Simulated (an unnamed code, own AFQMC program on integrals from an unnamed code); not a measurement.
**SiNH₂ (doublet): quantum Monte Carlo beside coupled cluster at distance Si1–N2 = 2.366 Å, cc-pVDZ**

How near does AFQMC come to the top of the ladder for SiNH₂ (doublet)?

The runs use the unnamed code, Gaussian basis, and an in-house AFQMC program on its integrals; all values are calculated; cc-pVDZ, frozen cores.

To be run: PBE (unrestricted); r2SCAN (unrestricted); PBE0 (unrestricted); B3LYP (unrestricted); wB97M-V (unrestricted); B2PLYP (unrestricted); CCSD(T) on ROHF; CCSDT(Q) on ROHF; Phaseless AFQMC, CISD trial on ROHF; Phaseless AFQMC, single-determinant trial on ROHF; CCSD(T) on UHF; CCSDT(Q) on UHF; Phaseless AFQMC, CISD trial on UHF; Phaseless AFQMC, single-determinant trial on UHF.

## Step 1: The geometry

The geometry derives from a PBE0/def2-TZVP stationary point (not a proven minimum). One bond is set to the value named and the two fragments are kept rigid.

4 atoms, charge 0, spin multiplicity 2.

Atoms are counted from 1 here; the program's logs count them from 0.

Bond lengths: N2–H3 1.010 Å, N2–H4 1.010 Å. Angles: H3–N2–H4 111.4°.

## Step 2: PBE (unrestricted)

Contents of in.yaml:

```yaml
crystal:
  periodic: [false, false, false]
  atoms:
    - {symbol: Si, position_ang: [0.000000, 0.000000, 0.885475]}
    - {symbol: N, position_ang: [0.000000, 0.000000, -1.480525]}
    - {symbol: H, position_ang: [0.000000, 0.834992, -2.049588]}
    - {symbol: H, position_ang: [0.000000, -0.834993, -2.049588]}
basis:
  gaussian: {orbitals: cc-pVDZ}
magnetization: {spin_polarized: true, initial_magnetization: 1}
hamiltonian: {xc: {name: PBE}}
output: {orbitals: {seedname: orbitals}}
```

Started as:

```
> dft run in.yaml --threads 1 --pin off --events-out ev --progress --plain --max-ram 1382MiB
```

What it wrote:

```text
Functional definition: PBE
  name "PBE"
  cite "Perdew, Burke & Ernzerhof, Phys. Rev. Lett. 77, 3865 (1996) doi:10.1103/PhysRevLett.77.3865"
  parent pbe
  parameter kappa = 0.804
  parameter beta = 0.06672455060314922
  exchange = pbe_x(kappa = kappa, mu = beta*pi^2/3)
  correlation = pbe_c(beta = beta)
552 factors; their error is unknown
mean field evaluation 1: about -9379.7811 eV, gradient 4.8e1 eV
mean field evaluation 2: about -9238.4287 eV, gradient 1.1e2 eV
mean field evaluation 4: about -9375.9970 eV, gradient 4.4e1 eV
mean field evaluation 8: about -9391.0868 eV, gradient 5.9e-1 eV
mean field evaluation 16: about -9391.0751 eV, gradient 6.8e-4 eV
mean field evaluation 32: about -9390.9123 eV, gradient 2.6e0 eV
mean field -9391.07507207 eV, -345.1156433992 hartree, gradient 3.3e-5 eV, S^2 0.822096; 8 other end points of the search recorded, 0 dependent functions left out
reference -9391.07510094 eV, -345.1156444602 hartree; 12, 11 occupied and 30, 31 virtual orbitals, 552 factors
Total energy: -9391.07510094 eV, -345.1156444602 hartree
```

Wall time 1.4 s (1 thread of Intel Xeon 6975P-C (Granite Rapids), shared host).

From the report: ⟨S²⟩ of the determinant 0.822 (pure doublet: 0.75).

## Step 3: r2SCAN (unrestricted)

in.yaml, as its differences from that of step 2:

```diff
@@ -10,3 +10,2 @@
 magnetization: {spin_polarized: true, initial_magnetization: 1}
-hamiltonian: {xc: {name: PBE}}
-output: {orbitals: {seedname: orbitals}}
+hamiltonian: {xc: {name: r2SCAN}}
```

Same command.

What it wrote, cut to the lines that bear on the results:

```text
Functional definition: r2SCAN
  name "r2SCAN"
  cite "Furness, Kaplan, Ning, Perdew & Sun, J. Phys. Chem. Lett. 11, 8208 (2020) doi:10.1021/acs.jpclett.0c02405"
  cite "Furness, Kaplan, Ning, Perdew & Sun, J. Phys. Chem. Lett. 11, 9248 (2020) doi:10.1021/acs.jpclett.0c03077"
  parent r2scan
[...]
552 factors; their error is unknown
[...]
mean field -9395.13552862 eV, -345.2648624251 hartree, gradient 2.8e-5 eV, S^2 0.899157; 8 other end points of the search recorded, 0 dependent functions left out
reference -9395.13553784 eV, -345.2648627639 hartree; 12, 11 occupied and 30, 31 virtual orbitals, 552 factors
Total energy: -9395.13553784 eV, -345.2648627639 hartree
```

It took 3 s on 1 thread of Intel Xeon 6975P-C (Granite Rapids), shared host.

From the report: ⟨S²⟩ of the determinant 0.899 (pure doublet: 0.75).

## Step 4: PBE0 (unrestricted)

in.yaml, as its differences from that of step 3:

```diff
@@ -10,2 +10,3 @@
 magnetization: {spin_polarized: true, initial_magnetization: 1}
-hamiltonian: {xc: {name: r2SCAN}}
+hamiltonian: {xc: {name: PBE0}}
+output: {orbitals: {seedname: orbitals}}
```

The command is unchanged.

What it wrote, cut to the lines that bear on the results:

```text
Functional definition: PBE0
  name "PBE0"
  cite "Adamo & Barone, J. Chem. Phys. 110, 6158 (1999) doi:10.1063/1.478522"
  cite "Perdew, Burke & Ernzerhof, Phys. Rev. Lett. 77, 3865 (1996) doi:10.1103/PhysRevLett.77.3865"
  parent pbe
[...]
409 factors; integrals over basis functions are off by at most 1.1e-3 eV
[...]
mean field -9391.58879351 eV, -345.1345223139 hartree, gradient 3.4e-5 eV, S^2 0.900304; 3 other end points of the search recorded, 0 dependent functions left out
reference -9391.58881504 eV, -345.1345231052 hartree; 12, 11 occupied and 30, 31 virtual orbitals, 409 factors
Total energy: -9391.58881504 eV, -345.1345231052 hartree
```

Run time: 0.87 s. Hardware: 1 thread of Intel Xeon 6975P-C (Granite Rapids), shared host.

From the report: ⟨S²⟩ of the determinant 0.900 (pure doublet: 0.75).

## Step 5: B3LYP (unrestricted)

in.yaml, as its differences from that of step 4:

```diff
@@ -10,3 +10,2 @@
 magnetization: {spin_polarized: true, initial_magnetization: 1}
-hamiltonian: {xc: {name: PBE0}}
-output: {orbitals: {seedname: orbitals}}
+hamiltonian: {xc: {name: B3LYP}}
```

Launched as before.

What it wrote, cut to the lines that bear on the results:

```text
Functional definition: B3LYP
  name "B3LYP"
  cite "Stephens, Devlin, Chabalowski & Frisch, J. Phys. Chem. 98, 11623 (1994) doi:10.1021/j100096a001"
  cite "Becke, Phys. Rev. A 38, 3098 (1988) doi:10.1103/PhysRevA.38.3098"
  cite "Lee, Yang & Parr, Phys. Rev. B 37, 785 (1988) doi:10.1103/PhysRevB.37.785"
  cite "Vosko, Wilk & Nusair, Can. J. Phys. 58, 1200 (1980) doi:10.1139/p80-159"
[...]
409 factors; integrals over basis functions are off by at most 1.1e-3 eV
[...]
mean field -9397.33841263 eV, -345.3458169193 hartree, gradient 1.4e-5 eV, S^2 0.833351; 3 other end points of the search recorded, 0 dependent functions left out
reference -9397.33860447 eV, -345.3458239693 hartree; 12, 11 occupied and 30, 31 virtual orbitals, 409 factors
Total energy: -9397.33860447 eV, -345.3458239693 hartree
```

It took 0.9 s on 1 thread of Intel Xeon 6975P-C (Granite Rapids), shared host.

From the report: ⟨S²⟩ of the determinant 0.833 (pure doublet: 0.75).

## Step 6: wB97M-V (unrestricted)

in.yaml, as its differences from that of step 5:

```diff
@@ -10,2 +10,3 @@
 magnetization: {spin_polarized: true, initial_magnetization: 1}
-hamiltonian: {xc: {name: B3LYP}}
+hamiltonian: {xc: {name: wB97M-V}}
+output: {orbitals: {seedname: orbitals}}
```

The command is unchanged.

What it wrote, cut to the lines that bear on the results:

```text
Functional definition: wB97M-V
  name "wB97M-V"
  cite "Mardirossian & Head-Gordon, J. Chem. Phys. 144, 214110 (2016) doi:10.1063/1.4952647"
  cite "Becke, J. Chem. Phys. 107, 8554 (1997) doi:10.1063/1.475007"
  cite "Vydrov & Van Voorhis, J. Chem. Phys. 133, 244103 (2010) doi:10.1063/1.3521275"
  # Of w^i u^j: cxij and so on, Table III.
[...]
  gx(w, u) = 1 - cx + cx01*u + cx10*w
  gss(w, u) = css00 + css04*u^4 + css10*w + css20*w^2 + css43*w^4*u^3
  gos(w, u) = cos00 + cos10*w + (cos20 + cos21*u)*w^2 + (cos60 + cos61*u)*w^6
[...]
      + integral(e_c_pw_mod_opposite_spin*gos(b97_w_opposite, b97_u_opposite)) + vv10(b, c)
409 factors; integrals over basis functions are off by at most 1.1e-3 eV
133 factors; integrals over basis functions are off by at most 1.3e-5 eV
[...]
mean field -9395.40083935 eV, -345.2746124147 hartree, gradient 2.5e-5 eV, S^2 0.785050; 3 other end points of the search recorded, 0 dependent functions left out
reference -9395.40086977 eV, -345.2746135326 hartree; 12, 11 occupied and 30, 31 virtual orbitals, 409 factors
Total energy: -9395.40086977 eV, -345.2746135326 hartree
```

Wall time 2.7 s (1 thread of Intel Xeon 6975P-C (Granite Rapids), shared host).

From the report: ⟨S²⟩ of the determinant 0.785 (pure doublet: 0.75).

## Step 7: B2PLYP (unrestricted)

in.yaml, as its differences from that of step 6:

```diff
@@ -10,3 +10,3 @@
 magnetization: {spin_polarized: true, initial_magnetization: 1}
-hamiltonian: {xc: {name: wB97M-V}}
-output: {orbitals: {seedname: orbitals}}
+hamiltonian: {xc: {name: B2PLYP}}
+correlation: {electrons: outside_noble_gas}
```

Same command.

What it wrote, cut to the lines that bear on the results:

```text
Functional definition: B2PLYP
  name "B2PLYP"
  cite "Grimme, J. Chem. Phys. 124, 034108 (2006) doi:10.1063/1.2148954"
  cite "Becke, Phys. Rev. A 38, 3098 (1988) doi:10.1103/PhysRevA.38.3098"
  cite "Lee, Yang & Parr, Phys. Rev. B 37, 785 (1988) doi:10.1103/PhysRevB.37.785"
[...]
409 factors; integrals over basis functions are off by at most 1.1e-3 eV
[...]
mean field -9389.43558660 eV, -345.0553934197 hartree, gradient 7.2e-7 eV, S^2 1.028635; 11 other end points of the search recorded, 0 dependent functions left out
6 core orbitals not correlated: weight in the atoms' cores, before any rotation towards them, 1.000 or more for the frozen orbitals, at most 0.000 for the correlated occupied ones
reference -9389.43570659 eV, -345.0553978292 hartree; 6, 5 occupied and 30, 31 virtual orbitals, 409 factors
second order -8.66636419 eV of doubles, -0.00000000 eV of singles
Total energy: -9391.77562492 eV, -345.1413882418 hartree
```

Run time: 2.9 s. Hardware: 1 thread of Intel Xeon 6975P-C (Granite Rapids), shared host.

From the report: ⟨S²⟩ of the determinant 1.029 (pure doublet: 0.75).

## Step 8: CCSD(T) on ROHF

in.yaml, as its differences from that of step 7:

```diff
@@ -9,4 +9,3 @@
   gaussian: {orbitals: cc-pVDZ}
-magnetization: {spin_polarized: true, initial_magnetization: 1}
-hamiltonian: {xc: {name: B2PLYP}}
-correlation: {electrons: outside_noble_gas}
+magnetization: {spin_polarized: false, initial_magnetization: 1}
+correlation: {method: ccsd_t, electrons: outside_noble_gas, hamiltonian_folder: ham}
```

Same command.

What it wrote, cut to the lines that bear on the results:

```text
Functional definition: HF
  name "HF"
  cite "Fock, Z. Phys. 61, 126 (1930) doi:10.1007/BF01340294"
  parent pbe
[...]
409 factors; integrals over basis functions are off by at most 1.1e-3 eV
[...]
mean field -9372.15592312 eV, -344.4203774993 hartree, gradient 1.2e-6 eV, S^2 0.750000; 12 other end points of the search recorded, 0 dependent functions left out
[...]
determinant -9372.15592312 eV, -344.4203774993 hartree, with singles and doubles -9379.75278645 eV, -344.6995570773 hartree
determinant -9371.78769806 eV, -344.4068454778 hartree, with singles and doubles -9379.21520796 eV, -344.6798014322 hartree
determinant -9370.80865742 eV, -344.3708663978 hartree, with singles and doubles -9377.66712532 eV, -344.6229104444 hartree
determinant -9369.32120647 eV, -344.3162035839 hartree, with singles and doubles -9377.22439050 eV, -344.6066402400 hartree
determinant -9372.15592312 eV, -344.4203774993 hartree, with singles and doubles -9379.76335346 eV, -344.6999454078 hartree
determinant -9371.78769806 eV, -344.4068454778 hartree, with singles and doubles -9379.21794517 eV, -344.6799020228 hartree
determinant -9370.46472629 eV, -344.3582271620 hartree, with singles and doubles -9379.62164022 eV, -344.6947375422 hartree
determinant -9370.46472629 eV, -344.3582271620 hartree, with singles and doubles -9379.66096180 eV, -344.6961825837 hartree
unrestricted determinant -9372.84079051 eV, -344.4455459114 hartree, S^2 1.6868
6 core orbitals not correlated: weight in the atoms' cores, before any rotation towards them, 1.000 or more for the frozen orbitals, at most 0.000 for the correlated occupied ones
reference -9372.15592312 eV, -344.4203774993 hartree; 6, 5 occupied and 30, 31 virtual orbitals, 409 factors
second order -6.79163827 eV of doubles, -0.06623206 eV of singles
cycle   1  -7.60742957 eV  change    7.7e-7 eV  update   2.5e-6
perturbative correction -0.37768926 eV, -0.0138798245 hartree
Total energy: -9380.14104196 eV, -344.7138252041 hartree
```

It took 5.5 s on 1 thread of Intel Xeon 6975P-C (Granite Rapids), shared host.

From the report: correlation -7.9851 eV; T1 0.060; largest double amplitude 0.09.

This run also writes the integrals to the folder ham.

## Step 9: CCSDT(Q) on ROHF

in.yaml, as its differences from that of step 8:

```diff
@@ -10,2 +10,2 @@
 magnetization: {spin_polarized: false, initial_magnetization: 1}
-correlation: {method: ccsd_t, electrons: outside_noble_gas, hamiltonian_folder: ham}
+correlation: {method: ccsdt_q, electrons: outside_noble_gas}
```

The command is unchanged.

What it wrote, cut to the lines that bear on the results:

```text
Functional definition: HF
  name "HF"
  cite "Fock, Z. Phys. 61, 126 (1930) doi:10.1007/BF01340294"
  parent pbe
[...]
792 factors; integrals over basis functions are off by at most 1.4e-7 eV
[...]
mean field -9372.15596665 eV, -344.4203790989 hartree, gradient 1.3e-6 eV, S^2 0.750000; 12 other end points of the search recorded, 0 dependent functions left out
[...]
determinant -9372.15596665 eV, -344.4203790989 hartree, with singles and doubles -9379.75282667 eV, -344.6995585552 hartree
determinant -9371.78775325 eV, -344.4068475059 hartree, with singles and doubles -9379.21526267 eV, -344.6798034426 hartree
determinant -9370.80869831 eV, -344.3708679005 hartree, with singles and doubles -9377.66717233 eV, -344.6229121722 hartree
determinant -9369.32125507 eV, -344.3162053697 hartree, with singles and doubles -9377.22443029 eV, -344.6066417022 hartree
[...]
determinant -9371.78775325 eV, -344.4068475059 hartree, with singles and doubles -9379.21800032 eV, -344.6799040494 hartree
determinant -9370.46476627 eV, -344.3582286314 hartree, with singles and doubles -9379.62167776 eV, -344.6947389216 hartree
determinant -9370.46476627 eV, -344.3582286314 hartree, with singles and doubles -9379.66099865 eV, -344.6961839379 hartree
unrestricted determinant -9372.84082367 eV, -344.4455471303 hartree, S^2 1.6868
6 core orbitals not correlated: weight in the atoms' cores, before any rotation towards them, 1.000 or more for the frozen orbitals, at most 0.000 for the correlated occupied ones
reference -9372.15596665 eV, -344.4203790989 hartree; 6, 5 occupied and 30, 31 virtual orbitals, 792 factors
second order -6.79165817 eV of doubles, -0.06623222 eV of singles
cycle   1  -7.11540797 eV  change   -2.6e-1 eV  update   1.5e-1
[...]
cycle  29  -8.03432711 eV  change   -9.9e-7 eV  update   9.1e-7
perturbative correction -0.04746853 eV, -0.0017444365 hartree
Total energy: -9380.23776230 eV, -344.7173796109 hartree
```

It took 20 s on 1 thread of Intel Xeon 6975P-C (Granite Rapids), shared host; peak memory 0.33 GiB.

From the report: correlation -8.0818 eV; T1 0.075; largest double amplitude 0.17.

## Step 10: Phaseless AFQMC, CISD trial on ROHF

It reads the integrals that the CCSD(T) run on this determinant wrote.

Started as:

```
> afqmc ham --method phaseless --trial cisd --walkers 60 --populations 1 --least-time 40 --time-step 0.005 --steps-per-block 50 --equilibration-blocks 40 --max-blocks 300 --target-error 0.0008 --factor-cut 1e-05 --start spin_pure --seed 6897 --release-times 0.24,0.51,0.99,1.62,2.4 --release-step 0.03 --release-every 4 --taylor-order 6
```

What it wrote:

```text
orbitals 36  electrons 6 5  factors 263 of 409
reference energy -344.42037750 Eh
CCSD correlation -0.27956745 Eh in 16 cycles, weight of the determinant in the CISD state 0.8073
energy of the start -344.699945 Eh
 block  time / (1/Eh)  mean weight  energy / Eh
     1     0.250  1.0004  -344.696520
     2     0.500  0.9994  -344.701537
     3     0.750  1.0017  -344.700709
     4     1.000  0.9973  -344.703273
     5     1.250  1.0004  -344.704334
     6     1.500  0.9980  -344.701437
     7     1.750  0.9979  -344.705416
     8     2.000  0.9990  -344.714624
     9     2.250  1.0010  -344.722661
    10     2.500  0.9998  -344.722352
    17     4.250  0.9994  -344.708664
    25     6.250  1.0015  -344.718902
    33     8.250  0.9984  -344.700140
    41    10.250  0.9987  -344.704111
    49    12.250  0.9995  -344.727336
    57    14.250  1.0005  -344.706749
    65    16.250  1.0013  -344.709686
    73    18.250  1.0024  -344.716993
    81    20.250  0.9986  -344.729988
    89    22.250  0.9977  -344.717743
    97    24.250  1.0027  -344.710370
   105    26.250  1.0006  -344.713596
   113    28.250  0.9989  -344.709325
   121    30.250  1.0018  -344.714696
   129    32.250  0.9987  -344.709594
   137    34.250  0.9917  -344.704254
   145    36.250  0.9984  -344.711922
   153    38.250  1.0016  -344.712080
   161    40.250  1.0008  -344.715203
   169    42.250  0.9986  -344.711071
   177    44.250  1.0032  -344.714546
   185    46.250  1.0008  -344.712053
   193    48.250  0.9991  -344.704594
   201    50.250  1.0020  -344.727070
   209    52.250  1.0008  -344.705031
   217    54.250  0.9992  -344.710132
   225    56.250  1.0006  -344.711137
   233    58.250  1.0010  -344.714366
   241    60.250  1.0002  -344.722640
   249    62.250  0.9967  -344.717135
   257    64.250  0.9990  -344.710003
   265    66.250  0.9990  -344.707149
   273    68.250  0.9986  -344.716720
   281    70.250  0.9985  -344.716984
   289    72.250  1.0002  -344.700272
   297    74.250  1.0029  -344.728137
   305    76.250  0.9995  -344.718794
   313    78.250  1.0012  -344.722949
   321    80.250  0.9990  -344.706112
   329    82.250  1.0006  -344.705777
   337    84.250  0.9972  -344.719937
blocks merged  error / Eh  count
     1  0.000527  300
     2  0.000640  150
     4  0.000749  75
     8  0.000907  37
    16  0.000908  18
    32  0.000699  9
released: time / (1/Eh)  energy / Eh  error  mean overlap
  0.24  -344.715745  0.000998  0.9977
  0.51  -344.716667  0.001103  0.9943
  0.99  -344.718547  0.001048  0.9931
  1.62  -344.716094  0.001182  1.0129
  2.40  -344.717881  0.001723  1.0144
energy -344.714568 +/- 0.000908 Eh
```

Energy -9380.1613 ± 0.0247 eV. Caveats: constraint bias not in the error.

## Step 11: Phaseless AFQMC, single-determinant trial on ROHF

It reads the integrals that the CCSD(T) run on this determinant wrote.

Started as:

```
> afqmc ham --method phaseless --trial hf --walkers 120 --populations 1 --least-time 40 --time-step 0.005 --steps-per-block 20 --equilibration-blocks 160 --max-blocks 600 --target-error 0.0024000000000000002 --factor-cut 1e-05 --start spin_pure --seed 936 --taylor-order 6
```

What it wrote:

```text
orbitals 36  electrons 6 5  factors 263 of 409
reference energy -344.42037750 Eh
CCSD correlation -0.27956745 Eh in 16 cycles, weight of the determinant in the CISD state 0.8073
energy of the start -344.420377 Eh
 block  time / (1/Eh)  mean weight  energy / Eh
     1     0.100  1.0016  -344.484169
     2     0.200  1.0027  -344.528357
     3     0.300  1.0021  -344.567474
     4     0.400  1.0033  -344.607301
     5     0.500  1.0024  -344.625276
     6     0.600  1.0016  -344.670882
     7     0.700  1.0024  -344.662075
     8     0.800  1.0017  -344.652172
     9     0.900  1.0005  -344.653544
    10     1.000  1.0005  -344.655759
    20     2.000  1.0003  -344.689970
    39     3.900  0.9994  -344.700237
    58     5.800  1.0002  -344.714659
    77     7.700  1.0004  -344.682502
    96     9.600  1.0005  -344.691217
   115    11.500  0.9984  -344.741901
   134    13.400  0.9990  -344.704049
   153    15.300  1.0010  -344.720752
   172    17.200  0.9996  -344.707503
   191    19.100  0.9995  -344.687730
   210    21.000  1.0016  -344.800188
   229    22.900  1.0002  -344.719695
   248    24.800  0.9987  -344.744098
   267    26.700  1.0014  -344.736020
   286    28.600  0.9994  -344.739923
   305    30.500  0.9984  -344.705871
   324    32.400  0.9993  -344.708294
   343    34.300  0.9991  -344.742475
   362    36.200  0.9978  -344.690443
   381    38.100  0.9991  -344.735456
   400    40.000  0.9986  -344.755821
   419    41.900  0.9982  -344.712468
   438    43.800  1.0006  -344.692058
   457    45.700  0.9978  -344.769142
   476    47.600  0.9992  -344.715367
   495    49.500  0.9987  -344.704382
   514    51.400  0.9993  -344.738520
   533    53.300  1.0008  -344.693317
   552    55.200  1.0003  -344.678004
   571    57.100  1.0008  -344.677372
   590    59.000  1.0004  -344.763602
   609    60.900  1.0001  -344.795538
   628    62.800  1.0010  -344.738772
   647    64.700  0.9984  -344.727964
   666    66.600  1.0011  -344.679071
   685    68.500  1.0017  -344.721871
   704    70.400  1.0012  -344.733323
   723    72.300  1.0010  -344.712725
   742    74.200  0.9992  -344.704263
blocks merged  error / Eh  count
     1  0.001554  600
     2  0.002075  300
     4  0.002657  150
     8  0.003302  75
    16  0.003874  37
    32  0.003844  18
    64  0.003152  9
energy -344.727663 +/- 0.003874 Eh
```

Energy -9380.5176 ± 0.1054 eV. Caveats: constraint bias not in the error; error above the target.

(Part 1 of 2 ends here.)
